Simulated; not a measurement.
System: rock-salt BaO. Method: r²SCAN+rVV10 (plane waves, PAW).

Settings: plane-wave cutoff 560 eV, 10×10×10 k mesh, Fermi–Dirac smearing 0.01 eV, scalar-relativistic PAW data made under PBE.

Pressure at four volumes; x = ln(V/21.001 Å³). One pressure is withheld.

| V (Å³/atom) | x | P (GPa) |
|---|---|---|
| 19.741 | -0.0619 | ? |
| 20.161 | -0.0408 | 3.54 |
| 21.001 | 0.0000 | 0.00 |
| 22.261 | 0.0583 | -4.04 |

Q: Pass a parabola P(x) through the three rows shown, estimate the bulk modulus and its pressure derivative near zero pressure, and predict the withheld pressure.

A: Slopes between the rows: (0.00 − (3.54))/(0.0000 − (-0.0408)) = -86.76 and (-4.04 − (0.00))/(0.0583 − (0.0000)) = -69.30 GPa. Their difference over the span 0.0991 is c = 17.46/0.0991 = 176.2 GPa, so P(x) = 3.54 + (-86.76)(x − (-0.0408)) + 176.2 (x − (-0.0408))(x − (0.0000)). At the middle row B = −dP/dx = −[-86.76 + 176.2 × 0.0408] = 79.6 GPa, and B′ = dB/dP = 2c/B = 4.4. At x = -0.0619 the parabola gives 5.60 GPa; the run gives 5.63 GPa. The Birch–Murnaghan fit to the energies at all volumes has B0 = 79.1 GPa and B′ = 4.6.

Measured, for comparison: bulk modulus 74.1 GPa (300 K, no zero-point or thermal correction; as tabulated in Santana et al. (2016), arXiv:1608.06321). Computed (rounded) less measured: bulk modulus +7 %. A static lattice is as a rule a little smaller and stiffer than an uncorrected measurement, which narrows the difference in the bulk modulus and would widen misses of the other sign.

Spin–orbit coupling is not included.
